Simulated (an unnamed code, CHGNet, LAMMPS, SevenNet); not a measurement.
Ladder of methods for the elastic constant C12 of bcc Mo

Reference value: 160 GPa (measured, 0 K, 300 K values taken to 0 K by the source's computed thermal shift; zero-point effects included; as tabulated in Gong and Corso (2024), arXiv:2406.16634).

```json
[
 {"level (code)": "CHGNet 0.3.0", "value (GPa)": "272", "cell (Å³/atom)": "15.91", "difference (%)": "+70"},
 {"level (code)": "SevenNet-0", "value (GPa)": "220", "cell (Å³/atom)": "15.89", "difference (%)": "+38"},
 {"level (code)": "SNAP Mo_Zuo_JPCA2020.snap (LAMMPS)", "value (GPa)": "158", "cell (Å³/atom)": "15.92", "difference (%)": "-1.2"},
 {"level (code)": "LDA (unnamed code)", "value (GPa)": "184", "cell (Å³/atom)": "15.06", "difference (%)": "+15.0"},
 {"level (code)": "PBE (unnamed code)", "value (GPa)": "161", "cell (Å³/atom)": "15.79", "difference (%)": "+0.6"},
 {"level (code)": "PBEsol (unnamed code)", "value (GPa)": "174", "cell (Å³/atom)": "15.33", "difference (%)": "+8.8"},
 {"level (code)": "r²SCAN (unnamed code)", "value (GPa)": "164", "cell (Å³/atom)": "15.64", "difference (%)": "+2.5"},
 {"level (code)": "HSE06 (unnamed code)", "value (GPa)": "181", "cell (Å³/atom)": "15.43", "difference (%)": "+13.1"}
]
```

Leaving aside SNAP Mo_Zuo_JPCA2020.snap (a potential made for Mo alone and trained on DFT data): Once the reference is moved by up to 5.0 % (a margin picked here for doubts on the reference and the settings, and for temperature and zero-point motion) and values within 1.7 % count as equal, the nearest can be PBE (+0.6 %), r²SCAN (+2.5 %) or PBEsol (+8.8 %). Of all the levels in the table, CHGNet 0.3.0 (+70 %) misses by most.

The measured value isn't corrected to a static lattice, so vibrations enter the comparison.  LDA, PBE, PBEsol, r²SCAN, HSE06: shear constants of such metals converge slowly with the k mesh. HSE06: hybrids on metals are sensitive to the k mesh. Each level is taken at its own relaxed cell. Cutoffs and k meshes differ between the levels. The unnamed code's density-functional and Hartree–Fock values are scalar-relativistic unless marked +SOC, with PAW data made under PBE.

Machine-learned potentials (CHGNet 0.3.0, SNAP Mo_Zuo_JPCA2020.snap, SevenNet-0) are trained on DFT data: a solid inside that data is no test of them.

Differences are worked out from the printed values.

The unnamed code is a quantum-chemistry and plane-wave program.
